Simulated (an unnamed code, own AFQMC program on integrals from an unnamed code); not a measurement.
# BSiH₂ (doublet): quantum Monte Carlo beside coupled cluster at scale of all distances = 2.439, cc-pVDZ

How near does AFQMC come to the top of the ladder for BSiH₂ (doublet)?

Computed with the unnamed code, Gaussian basis, and an in-house AFQMC program on its integrals; all values are calculated. Level: cc-pVDZ, frozen cores.

To be run: PBE (unrestricted); r2SCAN (unrestricted); PBE0 (unrestricted); B3LYP (unrestricted); wB97M-V (unrestricted); B2PLYP (unrestricted); CCSD(T) on UHF; CCSDT(Q) on UHF; Phaseless AFQMC, CISD trial on UHF; Phaseless AFQMC, single-determinant trial on UHF; CCSD(T) on ROHF; CCSDT(Q) on ROHF; Phaseless AFQMC, CISD trial on ROHF; Phaseless AFQMC, single-determinant trial on ROHF.

4 further runs of the same task are left out: 4 that didn't finish.

**1. The geometry**

The geometry derives from a PBE0/def2-TZVP stationary point (not a proven minimum). All distances are scaled together.

4 atoms, charge 0, spin multiplicity 2.

Atoms are counted from 1 here; the program's logs count them from 0.

No contacts short enough for the rule that draws bonds.

**2. PBE (unrestricted)**

in.yaml

```yaml
crystal:
  periodic: [false, false, false]
  atoms:
    - {symbol: Si, position_ang: [-0.207318, 0.000001, 1.205568]}
    - {symbol: B, position_ang: [0.215785, -0.000003, -3.541077]}
    - {symbol: H, position_ang: [1.731138, -2.943478, 2.194382]}
    - {symbol: H, position_ang: [1.731141, 2.943480, 2.194378]}
basis:
  gaussian: {orbitals: cc-pVDZ}
magnetization: {spin_polarized: true, initial_magnetization: 1}
hamiltonian: {xc: {name: PBE}}
output: {orbitals: {seedname: orbitals}}
```

On the command line:

```
$ dft run in.yaml --threads 1 --pin off --events-out ev --progress --plain --max-ram 1382MiB
```

Standard output:

```text
Functional definition: PBE
  name "PBE"
  cite "Perdew, Burke & Ernzerhof, Phys. Rev. Lett. 77, 3865 (1996) doi:10.1103/PhysRevLett.77.3865"
  parent pbe
  parameter kappa = 0.804
  parameter beta = 0.06672455060314922
  exchange = pbe_x(kappa = kappa, mu = beta*pi^2/3)
  correlation = pbe_c(beta = beta)
508 factors; their error is unknown
mean field evaluation 1: about -8554.9588 eV, gradient 1.9e1 eV
mean field evaluation 2: about -8440.7568 eV, gradient 7.2e1 eV
mean field evaluation 4: about -8455.4805 eV, gradient 6.5e1 eV
mean field evaluation 8: about -8566.9348 eV, gradient 1.5e0 eV
mean field evaluation 16: about -8567.0470 eV, gradient 3.8e-4 eV
mean field evaluation 32: about -8566.9833 eV, gradient 1.3e0 eV
mean field evaluation 64: about -8567.0011 eV, gradient 1.5e-5 eV
mean field evaluation 96: about -8565.7289 eV, gradient 5.4e0 eV
mean field evaluation 128: about -8567.0462 eV, gradient 9.2e-2 eV
mean field evaluation 160: about -8566.9283 eV, gradient 6.8e-1 eV
mean field evaluation 192: about -8566.6349 eV, gradient 3.3e0 eV
mean field evaluation 224: about -8567.0406 eV, gradient 9.2e-2 eV
mean field evaluation 256: about -8566.5429 eV, gradient 3.1e-1 eV
mean field evaluation 288: about -8566.9839 eV, gradient 4.5e-1 eV
mean field -8567.04697528 eV, -314.8331693884 hartree, gradient 8.9e-6 eV, S^2 2.604880; 15 other end points of the search recorded, 0 dependent functions left out
reference -8567.04702924 eV, -314.8331713717 hartree; 11, 10 occupied and 31, 32 virtual orbitals, 508 factors
Total energy: -8567.04702924 eV, -314.8331713717 hartree
```

It took 11 s on 1 thread of Arm Neoverse V2, shared host.

From the report: ⟨S²⟩ of the determinant 2.605 (pure doublet: 0.75). The determinant is far from a pure spin state, so its energy mixes those of several spin states (harmless only where they are near-degenerate, as at dissociation).

**3. r2SCAN (unrestricted)**

Changes to in.yaml since step 2:

```diff
@@ -10,3 +10,2 @@
 magnetization: {spin_polarized: true, initial_magnetization: 1}
-hamiltonian: {xc: {name: PBE}}
-output: {orbitals: {seedname: orbitals}}
+hamiltonian: {xc: {name: r2SCAN}}
```

The command is unchanged.

Standard output, shortened:

```text
Functional definition: r2SCAN
  name "r2SCAN"
  cite "Furness, Kaplan, Ning, Perdew & Sun, J. Phys. Chem. Lett. 11, 8208 (2020) doi:10.1021/acs.jpclett.0c02405"
  cite "Furness, Kaplan, Ning, Perdew & Sun, J. Phys. Chem. Lett. 11, 9248 (2020) doi:10.1021/acs.jpclett.0c03077"
  parent r2scan
[...]
508 factors; their error is unknown
[...]
mean field -8571.13239809 eV, -314.9833059077 hartree, gradient 8.4e-6 eV, S^2 2.573582; 15 other end points of the search recorded, 0 dependent functions left out
reference -8571.13241520 eV, -314.9833065364 hartree; 11, 10 occupied and 31, 32 virtual orbitals, 508 factors
Total energy: -8571.13241520 eV, -314.9833065364 hartree
```

Run time: 25 s. Hardware: 1 thread of Arm Neoverse V2, shared host.

From the report: ⟨S²⟩ of the determinant 2.574 (pure doublet: 0.75). The determinant is far from a pure spin state, so its energy mixes those of several spin states (harmless only where they are near-degenerate, as at dissociation).

**4. PBE0 (unrestricted)**

Changes to in.yaml since step 3:

```diff
@@ -10,2 +10,3 @@
 magnetization: {spin_polarized: true, initial_magnetization: 1}
-hamiltonian: {xc: {name: r2SCAN}}
+hamiltonian: {xc: {name: PBE0}}
+output: {orbitals: {seedname: orbitals}}
```

The command is unchanged.

Standard output, shortened:

```text
Functional definition: PBE0
  name "PBE0"
  cite "Adamo & Barone, J. Chem. Phys. 110, 6158 (1999) doi:10.1063/1.478522"
  cite "Perdew, Burke & Ernzerhof, Phys. Rev. Lett. 77, 3865 (1996) doi:10.1103/PhysRevLett.77.3865"
  parent pbe
[...]
408 factors; integrals over basis functions are off by at most 3.3e-4 eV
[...]
mean field -8568.04149260 eV, -314.8697172258 hartree, gradient 6.5e-6 eV, S^2 2.675992; 13 other end points of the search recorded, 0 dependent functions left out
reference -8568.04153323 eV, -314.8697187190 hartree; 11, 10 occupied and 31, 32 virtual orbitals, 408 factors
Total energy: -8568.04153323 eV, -314.8697187190 hartree
```

Run time: 9.5 s. Hardware: 1 thread of Arm Neoverse V2, shared host.

From the report: ⟨S²⟩ of the determinant 2.676 (pure doublet: 0.75). The determinant is far from a pure spin state, so its energy mixes those of several spin states (harmless only where they are near-degenerate, as at dissociation).

**5. B3LYP (unrestricted)**

Changes to in.yaml since step 4:

```diff
@@ -10,3 +10,2 @@
 magnetization: {spin_polarized: true, initial_magnetization: 1}
-hamiltonian: {xc: {name: PBE0}}
-output: {orbitals: {seedname: orbitals}}
+hamiltonian: {xc: {name: B3LYP}}
```

Launched as before.

Standard output, shortened:

```text
Functional definition: B3LYP
  name "B3LYP"
  cite "Stephens, Devlin, Chabalowski & Frisch, J. Phys. Chem. 98, 11623 (1994) doi:10.1021/j100096a001"
  cite "Becke, Phys. Rev. A 38, 3098 (1988) doi:10.1103/PhysRevA.38.3098"
  cite "Lee, Yang & Parr, Phys. Rev. B 37, 785 (1988) doi:10.1103/PhysRevB.37.785"
  cite "Vosko, Wilk & Nusair, Can. J. Phys. 58, 1200 (1980) doi:10.1139/p80-159"
[...]
408 factors; integrals over basis functions are off by at most 3.3e-4 eV
[...]
mean field -8573.25537846 eV, -315.0613239974 hartree, gradient 9.4e-6 eV, S^2 2.574960; 16 other end points of the search recorded, 0 dependent functions left out
reference -8573.25571657 eV, -315.0613364226 hartree; 11, 10 occupied and 31, 32 virtual orbitals, 408 factors
Total energy: -8573.25571657 eV, -315.0613364226 hartree
```

It took 13 s on 1 thread of Arm Neoverse V2, shared host.

From the report: ⟨S²⟩ of the determinant 2.575 (pure doublet: 0.75). The determinant is far from a pure spin state, so its energy mixes those of several spin states (harmless only where they are near-degenerate, as at dissociation).

**6. wB97M-V (unrestricted)**

Changes to in.yaml since step 5:

```diff
@@ -10,2 +10,3 @@
 magnetization: {spin_polarized: true, initial_magnetization: 1}
-hamiltonian: {xc: {name: B3LYP}}
+hamiltonian: {xc: {name: wB97M-V}}
+output: {orbitals: {seedname: orbitals}}
```

Same command.

Standard output, shortened:

```text
Functional definition: wB97M-V
  name "wB97M-V"
  cite "Mardirossian & Head-Gordon, J. Chem. Phys. 144, 214110 (2016) doi:10.1063/1.4952647"
  cite "Becke, J. Chem. Phys. 107, 8554 (1997) doi:10.1063/1.475007"
  cite "Vydrov & Van Voorhis, J. Chem. Phys. 133, 244103 (2010) doi:10.1063/1.3521275"
  # Of w^i u^j: cxij and so on, Table III.
[...]
  gx(w, u) = 1 - cx + cx01*u + cx10*w
  gss(w, u) = css00 + css04*u^4 + css10*w + css20*w^2 + css43*w^4*u^3
  gos(w, u) = cos00 + cos10*w + (cos20 + cos21*u)*w^2 + (cos60 + cos61*u)*w^6
[...]
      + integral(e_c_pw_mod_opposite_spin*gos(b97_w_opposite, b97_u_opposite)) + vv10(b, c)
408 factors; integrals over basis functions are off by at most 3.3e-4 eV
149 factors; integrals over basis functions are off by at most 8.7e-5 eV
[...]
mean field -8571.19023513 eV, -314.9854313796 hartree, gradient 3.0e-6 eV, S^2 2.655794; 12 other end points of the search recorded, 0 dependent functions left out
reference -8571.19028480 eV, -314.9854332048 hartree; 11, 10 occupied and 31, 32 virtual orbitals, 408 factors
Total energy: -8571.19028480 eV, -314.9854332048 hartree
```

Wall time 55 s (1 thread of Arm Neoverse V2, shared host).

From the report: ⟨S²⟩ of the determinant 2.656 (pure doublet: 0.75). The determinant is far from a pure spin state, so its energy mixes those of several spin states (harmless only where they are near-degenerate, as at dissociation).

**7. B2PLYP (unrestricted)**

Changes to in.yaml since step 6:

```diff
@@ -10,3 +10,3 @@
 magnetization: {spin_polarized: true, initial_magnetization: 1}
-hamiltonian: {xc: {name: wB97M-V}}
-output: {orbitals: {seedname: orbitals}}
+hamiltonian: {xc: {name: B2PLYP}}
+correlation: {electrons: outside_noble_gas}
```

The command is unchanged.

Standard output, shortened:

```text
Functional definition: B2PLYP
  name "B2PLYP"
  cite "Grimme, J. Chem. Phys. 124, 034108 (2006) doi:10.1063/1.2148954"
  cite "Becke, Phys. Rev. A 38, 3098 (1988) doi:10.1103/PhysRevA.38.3098"
  cite "Lee, Yang & Parr, Phys. Rev. B 37, 785 (1988) doi:10.1103/PhysRevB.37.785"
[...]
408 factors; integrals over basis functions are off by at most 3.3e-4 eV
[...]
mean field -8567.53360462 eV, -314.8510526868 hartree, gradient 3.7e-8 eV, S^2 2.681944; 13 other end points of the search recorded, 0 dependent functions left out
6 core orbitals not correlated: weight in the atoms' cores, before any rotation towards them, 1.000 or more for the frozen orbitals, at most 0.000 for the correlated occupied ones
reference -8567.53381773 eV, -314.8510605186 hartree; 5, 4 occupied and 31, 32 virtual orbitals, 408 factors
second order -2.95805354 eV of doubles, -0.00000000 eV of singles
Total energy: -8568.33249219 eV, -314.8804112635 hartree
```

Run time: 13 s. Hardware: 1 thread of Arm Neoverse V2, shared host.

From the report: ⟨S²⟩ of the determinant 2.682 (pure doublet: 0.75). The determinant is far from a pure spin state, so its energy mixes those of several spin states (harmless only where they are near-degenerate, as at dissociation).

**8. CCSD(T) on UHF**

Changes to in.yaml since step 7:

```diff
@@ -10,3 +10,2 @@
 magnetization: {spin_polarized: true, initial_magnetization: 1}
-hamiltonian: {xc: {name: B2PLYP}}
-correlation: {electrons: outside_noble_gas}
+correlation: {method: ccsd_t, electrons: outside_noble_gas, hamiltonian_folder: ham}
```

The command is unchanged.

Standard output, shortened:

```text
Functional definition: HF
  name "HF"
  cite "Fock, Z. Phys. 61, 126 (1930) doi:10.1007/BF01340294"
  parent pbe
[...]
408 factors; integrals over basis functions are off by at most 3.3e-4 eV
[...]
mean field -8554.73684545 eV, -314.3807804615 hartree, gradient 2.5e-6 eV, S^2 2.732866; 30 other end points of the search recorded, 0 dependent functions left out
determinant -8554.73684545 eV, -314.3807804615 hartree, with singles and doubles -8558.10322751 eV, -314.5044927203 hartree
determinant -8554.73332789 eV, -314.3806511936 hartree, with singles and doubles -8558.09895359 eV, -314.5043356568 hartree
determinant -8554.70537717 eV, -314.3796240234 hartree, with singles and doubles -8558.06334139 eV, -314.5030269322 hartree
determinant -8554.70226440 eV, -314.3795096313 hartree, with singles and doubles -8558.06755006 eV, -314.5031815980 hartree
[...]
determinant -8554.36779478 eV, -314.3672180994 hartree, with singles and doubles -8557.72750567 eV, -314.4906851974 hartree
determinant -8554.27894142 eV, -314.3639527985 hartree, with singles and doubles -8557.63452132 eV, -314.4872680853 hartree
determinant -8551.87923020 eV, -314.2757650378 hartree, with singles and doubles -8557.21455810 eV, -314.4718347218 hartree
6 core orbitals not correlated: weight in the atoms' cores, before any rotation towards them, 1.000 or more for the frozen orbitals, at most 0.000 for the correlated occupied ones
reference -8554.73684545 eV, -314.3807804615 hartree; 5, 4 occupied and 31, 32 virtual orbitals, 408 factors
second order -2.23919326 eV of doubles, -0.00000000 eV of singles
cycle   1  -3.36988581 eV  change    4.6e-7 eV  update   9.5e-6
perturbative correction -0.05380136 eV, -0.0019771635 hartree
WARN: the results are in doubt because among natural orbitals the method converges to other amplitudes
Total energy: -8558.16053262 eV, -314.5065986443 hartree
In doubt: among natural orbitals the method converges to other amplitudes
```

Run time: 36 s. Hardware: 1 thread of Arm Neoverse V2, shared host.

From the report: ⟨S²⟩ of the determinant 2.733 (pure doublet: 0.75); correlation -3.4237 eV; T1 0.013; largest double amplitude 0.12. The determinant is far from a pure spin state, so its energy mixes those of several spin states (harmless only where they are near-degenerate, as at dissociation). The program marks this result as in doubt; its last lines say why.

This run also writes the integrals to the folder ham.

**9. CCSDT(Q) on UHF**

Changes to in.yaml since step 8:

```diff
@@ -10,2 +10,2 @@
 magnetization: {spin_polarized: true, initial_magnetization: 1}
-correlation: {method: ccsd_t, electrons: outside_noble_gas, hamiltonian_folder: ham}
+correlation: {method: ccsdt_q, electrons: outside_noble_gas}
```

The command is unchanged.

Standard output, shortened:

```text
Functional definition: HF
  name "HF"
  cite "Fock, Z. Phys. 61, 126 (1930) doi:10.1007/BF01340294"
  parent pbe
[...]
697 factors; integrals over basis functions are off by at most 1.4e-7 eV
[...]
mean field -8554.73690522 eV, -314.3807826579 hartree, gradient 1.3e-6 eV, S^2 2.732867; 30 other end points of the search recorded, 0 dependent functions left out
determinant -8554.73690522 eV, -314.3807826579 hartree, with singles and doubles -8558.10329715 eV, -314.5044952796 hartree
determinant -8554.73334650 eV, -314.3806518773 hartree, with singles and doubles -8558.09898111 eV, -314.5043366679 hartree
determinant -8554.70539784 eV, -314.3796247832 hartree, with singles and doubles -8558.06337176 eV, -314.5030280485 hartree
determinant -8554.70231164 eV, -314.3795113671 hartree, with singles and doubles -8558.06760216 eV, -314.5031835130 hartree
[...]
determinant -8554.36782965 eV, -314.3672193809 hartree, with singles and doubles -8557.72755179 eV, -314.4906868924 hartree
determinant -8554.27898849 eV, -314.3639545283 hartree, with singles and doubles -8557.63458202 eV, -314.4872703162 hartree
determinant -8551.87926871 eV, -314.2757664532 hartree, with singles and doubles -8557.21455247 eV, -314.4718345148 hartree
6 core orbitals not correlated: weight in the atoms' cores, before any rotation towards them, 1.000 or more for the frozen orbitals, at most 0.000 for the correlated occupied ones
reference -8554.73690522 eV, -314.3807826579 hartree; 5, 4 occupied and 31, 32 virtual orbitals, 697 factors
second order -2.23920368 eV of doubles, -0.00000000 eV of singles
cycle   1  -2.94115058 eV  change   -7.0e-1 eV  update   8.6e-2
[...]
cycle 133  -3.47923641 eV  change   -7.1e-8 eV  update   8.2e-7
perturbative correction -0.00749924 eV, -0.0002755919 hartree
Total energy: -8558.22364086 eV, -314.5089178294 hartree
```

Run time: 1.9 min. Hardware: 1 thread of Arm Neoverse V2, shared host; peak memory 0.37 GiB.

From the report: ⟨S²⟩ of the determinant 2.733 (pure doublet: 0.75); correlation -3.4867 eV; T1 0.033; largest double amplitude 0.26. The determinant is far from a pure spin state, so its energy mixes those of several spin states (harmless only where they are near-degenerate, as at dissociation).

**10. Phaseless AFQMC, CISD trial on UHF**

It reads the integrals that the CCSD(T) run on this determinant wrote.

On the command line:

```
$ afqmc ham --method phaseless --trial cisd --walkers 60 --populations 1 --least-time 40 --time-step 0.005 --steps-per-block 50 --equilibration-blocks 40 --max-blocks 300 --target-error 0.00072 --factor-cut 1e-05 --start spin_pure --seed 2833 --release-times 0.24,0.51,0.99,1.62,2.4 --release-step 0.03 --release-every 4 --taylor-order 6
```

Standard output:

```text
orbitals 36  electrons 5 4  factors 195 of 408
reference energy -314.38078046 Eh
CCSD correlation -0.12384068 Eh in 52 cycles, weight of the determinant in the CISD state 0.8738
energy of the start -314.493526 Eh
 block  time / (1/Eh)  mean weight  energy / Eh
     1     0.250  1.0011  -314.495787
     2     0.500  1.0002  -314.498041
     3     0.750  1.0008  -314.500245
     4     1.000  1.0000  -314.502936
     5     1.250  0.9998  -314.504687
     6     1.500  0.9990  -314.506738
     7     1.750  0.9992  -314.505078
     8     2.000  1.0005  -314.506623
     9     2.250  0.9997  -314.507555
    10     2.500  0.9989  -314.506330
    11     2.750  0.9997  -314.506092
    16     4.000  1.0010  -314.511235
    21     5.250  1.0001  -314.509377
    26     6.500  1.0000  -314.508995
    31     7.750  0.9994  -314.507399
    36     9.000  1.0000  -314.506314
    41    10.250  1.0002  -314.511714
    46    11.500  0.9991  -314.506889
    51    12.750  1.0010  -314.509418
    56    14.000  0.9996  -314.512302
    61    15.250  1.0015  -314.511695
    66    16.500  1.0006  -314.513673
    71    17.750  0.9996  -314.514523
    76    19.000  0.9990  -314.511635
    81    20.250  0.9991  -314.506603
    86    21.500  1.0018  -314.508755
    91    22.750  1.0015  -314.512432
    96    24.000  0.9993  -314.508432
   101    25.250  0.9996  -314.509013
   106    26.500  0.9987  -314.516861
   111    27.750  1.0007  -314.513101
   116    29.000  0.9974  -314.507112
   121    30.250  1.0001  -314.503358
   126    31.500  1.0002  -314.508108
   131    32.750  1.0006  -314.505991
   136    34.000  1.0000  -314.508866
   141    35.250  1.0017  -314.505477
   146    36.500  1.0004  -314.509155
   151    37.750  1.0017  -314.510348
   156    39.000  0.9997  -314.512694
   161    40.250  1.0017  -314.511380
   166    41.500  0.9998  -314.509117
   171    42.750  1.0000  -314.506723
   176    44.000  1.0011  -314.506636
   181    45.250  0.9988  -314.508236
   186    46.500  0.9984  -314.508155
   191    47.750  1.0028  -314.510114
   196    49.000  0.9989  -314.507333
blocks merged  error / Eh  count
     1  0.000259  160
     2  0.000342  80
     4  0.000454  40
     8  0.000599  20
    16  0.000663  10
released: time / (1/Eh)  energy / Eh  error  mean overlap
  0.24  -314.509716  0.000669  0.9893
  0.51  -314.510462  0.000716  0.9768
  0.99  -314.510345  0.000530  0.9747
  1.62  -314.510499  0.000640  0.9524
  2.40  -314.510544  0.000918  0.9710
energy -314.509521 +/- 0.000599 Eh
```

Energy -8558.2400 ± 0.0163 eV. The run doesn't count as converged. Caveats: constraint bias not in the error; error not settled; halves of the run differ; other amplitudes.

**11. Phaseless AFQMC, single-determinant trial on UHF**

It reads the integrals that the CCSD(T) run on this determinant wrote.

On the command line:

```
$ afqmc ham --method phaseless --trial hf --walkers 120 --populations 1 --least-time 40 --time-step 0.005 --steps-per-block 20 --equilibration-blocks 160 --max-blocks 600 --target-error 0.00216 --factor-cut 1e-05 --start spin_pure --seed 8934 --taylor-order 6
```

Standard output:

```text
orbitals 36  electrons 5 4  factors 195 of 408
reference energy -314.38078046 Eh
CCSD correlation -0.12384068 Eh in 52 cycles, weight of the determinant in the CISD state 0.8738
energy of the start -314.384389 Eh
 block  time / (1/Eh)  mean weight  energy / Eh
     1     0.100  0.9996  -314.397734
     2     0.200  0.9996  -314.410664
     3     0.300  1.0004  -314.420561
     4     0.400  1.0000  -314.429159
     5     0.500  1.0001  -314.436849
     6     0.600  0.9994  -314.443339
     7     0.700  0.9995  -314.451514
     8     0.800  1.0012  -314.454794
     9     0.900  1.0006  -314.461391
    10     1.000  1.0014  -314.465430
    15     1.500  1.0012  -314.483410
    29     2.900  1.0008  -314.496146
    43     4.300  0.9996  -314.515252
    57     5.700  0.9989  -314.538816
    71     7.100  1.0008  -314.513730
    85     8.500  0.9999  -314.494408
    99     9.900  1.0005  -314.491842
   113    11.300  1.0003  -314.492998
   127    12.700  1.0003  -314.500986
   141    14.100  1.0013  -314.505249
   155    15.500  1.0010  -314.488149
   169    16.900  1.0002  -314.523760
   183    18.300  1.0005  -314.495881
   197    19.700  1.0013  -314.502884
   211    21.100  0.9978  -314.493268
   225    22.500  0.9993  -314.493230
   239    23.900  1.0006  -314.500599
   253    25.300  1.0010  -314.511045
   267    26.700  1.0012  -314.500430
   281    28.100  1.0009  -314.513539
   295    29.500  0.9983  -314.503296
   309    30.900  1.0015  -314.499829
   323    32.300  1.0012  -314.516980
   337    33.700  1.0003  -314.503565
   351    35.100  1.0005  -314.504483
   365    36.500  1.0003  -314.501462
   379    37.900  1.0004  -314.484257
   393    39.300  0.9997  -314.496112
   407    40.700  1.0015  -314.495696
   421    42.100  1.0014  -314.503416
   435    43.500  0.9990  -314.510617
   449    44.900  1.0021  -314.496491
   463    46.300  1.0007  -314.477316
   477    47.700  1.0012  -314.496066
   491    49.100  0.9998  -314.508751
   505    50.500  1.0017  -314.505058
   519    51.900  1.0010  -314.505715
   533    53.300  1.0023  -314.515606
   547    54.700  0.9975  -314.496439
blocks merged  error / Eh  count
     1  0.000483  400
     2  0.000651  200
     4  0.000860  100
     8  0.001115  50
    16  0.001405  25
    32  0.001490  12
energy -314.499330 +/- 0.001405 Eh
```

Energy -8557.9628 ± 0.0382 eV. The run doesn't count as converged. Caveats: constraint bias not in the error; error not settled; other amplitudes.

(Continued in part 2 of 2.)
